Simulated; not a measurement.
Wurtzite GaN: PBE at its full settings (plane-wave cutoff 520 eV, 12×12×8 k mesh (along the axes of the cell as run), Fermi–Dirac smearing 0.01 eV, scalar-relativistic PAW data made under PBE) and at cheaper ones, in a cell of 4 atoms with Γ-centred meshes.

```
level and setting                              equilibrium lattice constant a (Å)  c axis length (Å)  bulk modulus (GPa)
---------------------------------------------  ----------------------------------  -----------------  ------------------
PBE                                                                3.218              5.243                 172
PBE (300 eV cutoff)                                                3.217              5.238                 190
PBE (Γ point alone)                                                1.859             12.635                 180
PBE (2×2×2 k mesh)                                                 3.264              5.142                 168
PBE (4×4×4 k mesh)                                                 3.220              5.236                 173
PBE (6×6×6 k mesh)                                                 3.218              5.242                 173
PBE (Fermi-Dirac smearing of 0.3 eV)                               3.218              5.244                 172
```

Largest shifts from the full settings: lattice constant a -42 % (PBE (Γ point alone)), against a difference of +0.91 % of the full result from the reference 3.189 Å (measured, room temperature, not corrected to a static lattice; as tabulated in Lucero et al. (2012), arXiv:1111.4515); lattice parameter c +141 % (PBE (Γ point alone)), against a difference of +1.12 % of the full result from the reference 5.185 Å (measured, room temperature, no zero-point or thermal correction; as tabulated in Lucero et al. (2012), arXiv:1111.4515); bulk modulus +10.5 % (PBE (300 eV cutoff)), against a difference of -18.1 % of the full result from the reference 210 GPa (measured, temperature not stated, not corrected to a static lattice, our sources range from 187 to 237; as tabulated in Toher et al. (2017), arXiv:1611.05714).

With the Γ point alone, the relaxation collapsed the cell into an unphysical structure with atoms of one element only 1.859 Å apart in the plane. That row no longer describes wurtzite GaN, and its bulk modulus of 180 GPa is close to the full result only by accident.

The full settings aren't shown to be converged themselves.

The program's density-functional and Hartree–Fock values are scalar-relativistic unless marked +SOC, with PAW data made under PBE.

Run with cheap settings on purpose, which may leave them unconverged: PBE (2×2×2 k mesh), PBE (300 eV cutoff), PBE (4×4×4 k mesh), PBE (6×6×6 k mesh), PBE (Fermi-Dirac smearing of 0.3 eV), PBE (Γ point alone).

The program is an electronic-structure code.
